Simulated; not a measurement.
**Computed properties of ZnAu**

ZnAu:
```
CELL_PARAMETERS angstrom
      3.14880     0.00000     0.00000
      0.00000     3.14880     0.00000
      0.00000     0.00000     3.14880
ATOMIC_POSITIONS crystal
  Au 0.00000 0.00000 0.00000
  Zn 0.50000 0.50000 0.50000
```

Space group Pm-3m (No. 221), CsCl type; conventional cell a = b = c = 3.149 Å, α = β = γ = 90.00°.

Method: DFT-r²SCAN with PAW potentials. The cell and atoms are relaxed at this level. Other levels are named where they apply.

### Cell and energy

| Quantity | Value |
|---|---|
| Volume per atom | 15.61 Å³ |
| Density | 13.95 g/cm³ |
| Formation energy from the elements (no fitted shifts) | -0.22 eV/atom |

### Electronic structure

| Property | Value |
|---|---|
| Electronic character | metallic (no gap) |
| Density of states at the Fermi level | 0.23 states/eV per atom (mean over ±0.08 eV) |
| Gap with spin–orbit coupling | none (metallic) |

### Mechanics

| Quantity | Value |
|---|---|
| Bulk modulus (Birch–Murnaghan fit) | 1350 kbar |
| Pressure derivative B′ | 5.4 |

### Charges

| Item | Result |
|---|---|
| Bader charges | Au -0.62, Zn +0.62 e |

Measured values beside these (the calculation is for a static lattice, so differences also hold thermal and zero-point effects unless the basis says static lattice):

| quantity | measured | r²SCAN | basis and source |
|---|---|---|---|
| B₀ (GPa) | 131 | 135 | temperature not stated; as given in Niraj K. Nepal, Santosh Adhikari, Bimal Neupane et al., Physical review. B. (2020), arXiv:2007.11150 |
| ΔH_f (eV/atom) | -0.23 | -0.22 | temperature not stated; as given in Niraj K. Nepal, Santosh Adhikari, Bimal Neupane et al., Physical review. B. (2020), arXiv:2007.11150 |

The r²SCAN relaxation kept the symmetry of its start. The references are the lowest solids computed at this level, not always the standard phases. Scalar-relativistic: spin–orbit coupling is off unless named, which matters more the heavier the elements.

Potentials: the later of the program's two PAW sets.
